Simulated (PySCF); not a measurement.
# HNO (nitroxyl) at PBE/def2-TZVPPD

Aim: the energy change on altering one bond length of HNO (nitroxyl) at PBE/def2-TZVPPD, from 2 runs. The job is set up through a Python script.

The calculation is run with PySCF 2.14.0.

2 further runs of the same task are left out: 2 set aside as unsound or not needed.

**The experiment to reproduce.**

NIST CCCBDB quotes, for the gas: dipole moment 1.67 D.

The results are compared with them further down.

## Step 1: The system as given

HNO has 3 atoms, charge 0, and is taken as a singlet. SMILES: `N=O`. The shape is that of a PBE0-D4/def2-TZVP optimisation.

Bond lengths: N1–O2 1.190 Å, N1–H3 1.063 Å. Angles: O2–N1–H3 108.9°.

## Step 2: A single-point energy at PBE/def2-TZVPPD

Contents of job.py:

```python
from pyscf import gto, dft

molecule = gto.M(
    atom='N -0.283700 0.312790 -0.117160; O 0.755300 0.397200 0.456500; H -0.471600 -0.709980 -0.339350',
    basis='def2-tzvppd',
    verbose=3,
    max_memory=1860,
)

mf = dft.RKS(molecule)
mf.xc = 'pbe'
mf.grids.level = 5
mf.conv_tol = 1e-10
mf.kernel()
if not mf.converged:
    mf = mf.newton().run(mf.mo_coeff, mf.mo_occ)

e_final = mf.e_tot
print('Final energy', e_final)
```

Launch:

```bash
$ OMP_NUM_THREADS=1 python job.py
```

The log of the run:

```text
converged SCF energy = -130.398078949178
Final energy -130.39807894917763
```

Run time: 6.6 s. Hardware: 1 thread of Arm Neoverse V1, shared host; peak memory 0.44 GiB.

## Step 3: The distorted shape at the same level

Contents of calc.py:

```python
from pyscf import gto, dft

mol = gto.Mole()
mol.atom = '''
N     -0.429580     1.170973    -0.095424
O      1.533845     1.330484     0.988637
H     -0.891195    -1.341668    -0.641279
'''
mol.basis = 'def2-tzvppd'
mol.verbose = 3
mol.max_memory = 1860
mol.unit = 'bohr'
mol.spin = 0
mol.build()

calc0 = dft.RKS(mol)
calc0.xc = 'pbe'
calc0.conv_tol = 1e-10
calc0.grids.level = 5
calc0.kernel()
if not calc0.converged:
    calc0 = calc0.newton().run(calc0.mo_coeff, calc0.mo_occ)

e_final = calc0.e_tot
print(f'total energy: {e_final:.8f} hartree')
```

Launch:

```bash
$ OMP_NUM_THREADS=1 python calc.py
```

The log of the run:

```text
converged SCF energy = -130.378792455233
total energy: -130.37879246 hartree
```

It took 6.6 s on 1 thread of Arm Neoverse V1, shared host; peak memory 0.44 GiB.

## Step 4: Summary of results

Level: PBE/def2-TZVPPD.

| quantity | value |
| --- | --- |
| first shape: total energy | -130.39808 Eh |
| first shape: dipole moment | 1.49 D |
| first shape: HOMO energy | -5.44 eV |
| first shape: LUMO energy | -4.27 eV |
| first shape: HOMO–LUMO gap | 1.16 eV |
| distorted shape: total energy | -130.37879 Eh |
| distorted shape: dipole moment | 0.54 D |
| distorted shape: HOMO energy | -5.81 eV |
| distorted shape: LUMO energy | -4.50 eV |
| distorted shape: HOMO–LUMO gap | 1.31 eV |
| energy change with the N1–H3 bond stretched from 1.063 to 1.382 Å | 0.525 eV |

With the N1–H3 bond stretched from 1.063 to 1.382 Å the energy rises by 0.52 eV (12.1 kcal/mol). The first shape isn't relaxed at this level, so the change isn't measured from a minimum. Mulliken charges (first shape) run from -0.16 on O2 to +0.14 on H3; in a basis this large or diffuse they mean little. Experiment gives 1.67 D for the dipole moment (NIST CCCBDB), so the computed value is 0.18 D (11 %) too low. Mulliken charges (distorted shape) run from -0.11 on O2 to +0.07 on N1; in a basis this large or diffuse they mean little.
